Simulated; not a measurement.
**O₂ (triplet): inputs that go wrong at distance O1–O2 = 1.288 Å**

2 inputs are run for O₂ (triplet) as typed; the log has to tell whether the result can be used and what must change.

The runs use an electronic-structure code, Gaussian basis; the settings change from run to run.

24 further runs of the same task are left out: 4 for a known fault of the program, 18 that didn't finish, 2 set aside as unsound or not needed.

## Step 1: The system

The geometry derives from a PBE0/def2-TZVP stationary point (not a proven minimum). One bond is set to the value named and the two fragments are kept rigid.

2 atoms, charge 0, spin multiplicity 3.

Atoms are counted from 1 here; the program's logs count them from 0.

Bond lengths: O1–O2 1.288 Å.

## Step 2: Input 1

in.yaml

```yaml
crystal:
  periodic: [false, false, false]
  atoms:
    - {symbol: O, position_ang: [0.000000, 0.000000, 0.000000]}
    - {symbol: O, position_ang: [0.000000, 0.000000, 1.288000]}
basis:
  gaussian: {orbitals: cc-pVDZ}
magnetization: {spin_polarized: false, initial_magnetization: 2}
hamiltonian: {xc: {name: B3LYP}}
correlation: {method: mrci, electrons: valence}
```

Started as:

```
dft run in.yaml --threads 1 --pin off --events-out ev --progress --plain --max-ram 2393MiB
```

Output:

```text
Error: YAML parse error: error: line 10 column 23: unknown variant `mrci`, expected one of mp2, rpa, ccsd, ccsd_t, bccd, bccd_t, ccsdt, ccsdt_q, ccsdt_q_b, ccsdtq, fci, sc_nevpt2, fic_nevpt4_sd, fic_mrcisd_q, fic_mrcisd_q_relaxed
  --> <input>:10:23
   |
 8 | magnetization: {spin_polarized: false, initial_magnetization: 2}
 9 | hamiltonian: {xc: {name: B3LYP}}
10 | correlation: {method: mrci, electrons: valence}
   |                       ^ unknown variant `mrci`, expected one of mp2, rpa, ccsd, ccsd_t, bccd, bccd_t, ccsdt, ccsdt_q, ccsdt_q_b, ccsdtq, fci, sc_nevpt2, fic_nevpt4_sd, fic_mrcisd_q, fic_mrcisd_q_relaxed
```

Wall time 0.03 s (1 thread of Arm Neoverse V1, shared host).

What is wrong: The run was refused. The method's name isn't one that the program knows. Fix: name one from the list in the message.

## Step 3: Input 2

in.yaml

```yaml
crystal:
  periodic: [false, false, false]
  atoms:
    - {symbol: O, position_ang: [0.000000, 0.000000, 0.000000]}
    - {symbol: O, position_ang: [0.000000, 0.000000, 1.288000]}
basis:
  gaussian: {orbitals: STO-3G}
magnetization: {spin_polarized: false, initial_magnetization: 2}
correlation: {method: fic_mrcisd_q, electrons: valence, active_space: {window: {electrons: 18, orbitals: 14}}}
```

Launched as before.

Output:

```text
Functional definition: HF
  name "HF"
  cite "Fock, Z. Phys. 61, 126 (1930) doi:10.1007/BF01340294"
  parent pbe
  exchange = exact_x
  correlation = 0
141 factors; integrals over basis functions are off by at most 5.5e-6 eV
mean field evaluation 1: about -4016.8378 eV, gradient 5.4e0 eV
mean field evaluation 2: about -4016.9233 eV, gradient 5.6e0 eV
mean field evaluation 4: about -4017.0066 eV, gradient 1.4e-1 eV
mean field evaluation 8: about -4017.0066 eV, gradient 1.5e-5 eV
mean field evaluation 16: about -4017.4254 eV, gradient 8.4e-2 eV
mean field evaluation 32: about -4017.0066 eV, gradient 1.9e-6 eV
mean field -4017.42565334 eV, -147.6376696515 hartree, gradient 8.1e-6 eV, S^2 2.000000; 2 other end points of the search recorded, 0 dependent functions left out
reference -4017.00655589 eV, -147.6222681041 hartree; 9, 7 occupied and 1, 3 virtual orbitals, 141 factors
Error: 18 electrons in 14 orbitals form no window around the highest filled level of the reference
```

Wall time 0.06 s (1 thread of Arm Neoverse V1, shared host).

Diagnosis: The run stopped with an error. The active window can't be built from these electrons and orbitals. Cure: choose counts that fit the spin, the electrons and the basis.

## Step 4: Summary

```csv
input,level,ended,cause,time
1,'mrci'/cc-pVDZ,refused,the method's name isn't one that the program knows,0.03 s
2,"MRCISD+Q(18,14)/STO-3G",stopped by an error,the active window can't be built from these electrons and orbitals,0.06 s
```

1 refused, 1 stopped by an error.
